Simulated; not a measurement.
# CS2: one species, many methods

Aim: compute CS2 with functionals from several rungs and with coupled cluster. The yardstick is the atomisation energy at the CCSD(T) limit.

Program: an electronic-structure code, Gaussian basis. Level of theory: functionals in def2-TZVPP, the program's frozen cores in correlated methods. These are calculated values, not measurements.

Plan: LDA (SPW92), PBE-D4, revPBE-D4, BLYP-D4, r2SCAN-D4, B97M-V, PBE0-D4, B3LYP-D4, r2SCANh-D4, r2SCAN0-D4, HSE06-D4, BHLYP-D4, CAM-B3LYP-D4, LC-ωPBE, ωB97X-V, ωB97M-V, B2PLYP, PBE-QIDH; CCSD(T)/def2-SVP; CCSD(T)/def2-TZVPP; CCSD(T)/def2-QZVPP; extrapolation to the limit; RPA on PBE.

### Step 1. The relaxed structure

An earlier PBE0-D4 in a triple-zeta def2 set relaxation fixed the geometry.

SMILES `S=C=S`, 3 atoms, charge 0, spin multiplicity 1.

Atoms are counted from 1 here; the program's logs count them from 0.

Bond lengths: S1–C2 1.548 Å, C2–S3 1.548 Å. Angles: S1–C2–S3 180.0°.

Geometry (Å):

```mol
CS2
  3D, bonds by distance, orders not assigned

  3  2  0  0  0  0  0  0  0  0999 V2000
    1.3570   -0.1560    0.7291 S   0  0
   -0.0000   -0.0000   -0.0000 C   0  0
   -1.3570    0.1560   -0.7291 S   0  0
  1  2  8  0
  2  3  8  0
M  END
```

### Step 2. LDA

This LDA is Slater exchange with PW92 correlation.

Input file in.yaml:

```yaml
crystal:
  periodic: [false, false, false]
  atoms:
    - {symbol: S, position_ang: [1.356962, -0.155991, 0.729108]}
    - {symbol: C, position_ang: [-0.000000, -0.000001, -0.000000]}
    - {symbol: S, position_ang: [-1.356962, 0.155983, -0.729108]}
basis:
  gaussian: {orbitals: def2-TZVPP}
hamiltonian: {xc: lda}
output: {orbitals: {seedname: orbitals}}
```

Run with:

```console
$ dft run in.yaml --threads 2 --pin off --events-out ev --progress --plain --max-ram 32768MiB --backend cuda --devices 0, --max-vram 18GiB
```

The runs that follow: PBE-D4 (GGA); revPBE-D4 (GGA); BLYP-D4 (GGA); r2SCAN-D4 (meta-GGA); B97M-V (meta-GGA); PBE0-D4 (hybrid); B3LYP-D4 (hybrid); r2SCANh-D4 (hybrid); r2SCAN0-D4 (hybrid); HSE06-D4 (hybrid); BHLYP-D4 (hybrid); CAM-B3LYP-D4 (range-separated); LC-ωPBE (range-separated); ωB97X-V (range-separated); ωB97M-V (range-separated); B2PLYP (double hybrid); PBE-QIDH (double hybrid); CCSD(T) in def2-SVP; CCSD(T) in def2-TZVPP; CCSD(T) in def2-QZVPP; RPA on PBE orbitals.

Before running them: what should the planned runs give, taken together? Wanted: atomisation energy, CCSD(T)/CBS; farthest beyond LDA; mean size of error, GGA; mean size of error, meta-GGA; mean size of error, hybrid; mean size of error, range-separated; mean size of error, double hybrid; gap, smallest and largest; T1 diagnostic.

The runs gave:

```
                               quantity                                  value
        atomisation energy, CCSD(T)/CBS                          1161.5 kJ/mol
  functionals within 5.8 kJ/mol (0.5 %)                                ωB97X-V
                    farthest beyond LDA                 PBE-D4 (+109.5 kJ/mol)
                mean size of error, GGA                            75.2 kJ/mol
           mean size of error, meta-GGA                            52.5 kJ/mol
             mean size of error, hybrid                            34.3 kJ/mol
    mean size of error, range-separated                            17.6 kJ/mol
      mean size of error, double hybrid                             7.7 kJ/mol
              gap, smallest and largest  3.97 eV (BLYP-D4), 10.36 eV (LC-ωPBE)
                          T1 diagnostic                                 0.0195
triples share of the correlation energy                                  6.5 %
```

What this shows: The LDA atomisation energy is off by 281.5 kJ/mol (24 %): it overbinds. PBE-D4 is off by +109.5 kJ/mol. Double hybrids carry the basis error of their MP2 part in triple zeta, and no dispersion term here, so their miss is partly the set-up's. Taken by rung, double hybrid functionals do best (7.7 kJ/mol on average) and GGA ones worst beyond LDA (75.2 kJ/mol). RPA and LDA stand outside this count. Misses under about 5.8 kJ/mol are within the doubt on the reference itself, which lacks core-valence correlation, relativity and higher excitations. Hartree-Fock recovers 59 % of the binding; the rest is correlation. CCSD(T) in def2-SVP is off by -88.1 kJ/mol, worse than the median functional, from the basis alone. The gap grows from 4.0 to 10.4 eV across the functionals, mostly with the share of exact exchange.

**Sources of the measured values.**

Electron diffraction from laser-aligned molecules in a helium-seeded jet, at a rotational temperature near 30 K, gives a C–S distance of $1.53 \pm 0.03$ Å and an S–S distance of $3.11 \pm 0.03$ Å, consistent with the electronic ground state [1]. Twice the first equals the second within the errors, as a linear molecule requires.

Infrared spectroscopy places the antisymmetric stretch of $^{13}\mathrm{CS_2}$, formed in an irradiated ice of $^{13}\mathrm{C}^{18}\mathrm{O}$ and $\mathrm{CS_2}$ at 7 K, at $1468\ \mathrm{cm^{-1}}$ [2]. The heavier carbon alone lowers this mode by roughly $50\ \mathrm{cm^{-1}}$.

Ultraviolet absorption of jet-cooled vapour, quoted from earlier work, gives $392\ \mathrm{cm^{-1}}$ for the symmetric stretch and $426\ \mathrm{cm^{-1}}$ for the bend of the bent excited state $^1B_2(^1\Sigma_u^+)$ [3]. Quantum beats in time-resolved photoelectron imaging give level spacings of $386 \pm 17$ and $424 \pm 17\ \mathrm{cm^{-1}}$ for the same modes [3], in agreement with absorption. An earlier two-photon study put the antisymmetric stretch of this state at $1567\ \mathrm{cm^{-1}}$ [3]. This value needs caution: the same band was not observed in one-photon absorption, and it exceeds the ground-state value although excitation weakens the bonds.

Hard X-ray photoelectron spectroscopy of the gas reaches states with two 1s holes on one atom and an electron promoted to an empty orbital. Relative to the neutral ground state, a peak at about $639.0 \pm 0.7$ eV is essentially C $1s^{-2}(7\sigma_g^*)$, and one at about $5148.0 \pm 0.7$ eV is assigned to S $1s^{-2}(5\pi^*)$, though it may comprise two states [4]. For the sulphur state, relativity raises the energy by far more than the quoted uncertainty.

Sources

[1] "Imaging of Alignment, Deformation and Dissociation of CS2 Molecules using Ultrafast Electron Diffraction" (2014, arXiv:1410.6429)
[2] "Ice origins of OCS and chemistry of CS2-bearing ice mantles" (2024, arXiv:2410.07736)
[3] "Excited-State Dynamics of CS2 Studied by Photoelectron Imaging with a Time Resolution of 22 fs" (2011, doi:10.1002/asia.201100458)
[4] "Cationic double K-hole pre-edge states of CS2 and SF6" (2017, doi:10.1038/s41598-017-13607-6)

Timing: 21 of the runs behind this (inputs of 3 atoms) took 0.55 to 16 s of wall time each (median 2.7 s), on 2 threads (processor not recorded), plus one NVIDIA H100 GPU for 2 of the runs. Of these: CCSD(T)/def2-SVP single point, 0.55 s on 2 threads; PBE-D4/def2-TZVPP single point, 1.4 s on 2 threads; PBE0-D4/def2-TZVPP single point, 1.6 s on 2 threads; r2SCAN-D4/def2-TZVPP single point, 3.5 s on 2 threads; B97M-V/def2-TZVPP single point, 4.3 s on 2 threads; CCSD(T)/def2-QZVPP single point, 16 s on 2 threads. Each time covers all that its run computed. Some GPUs were shared, and the program was a development build.
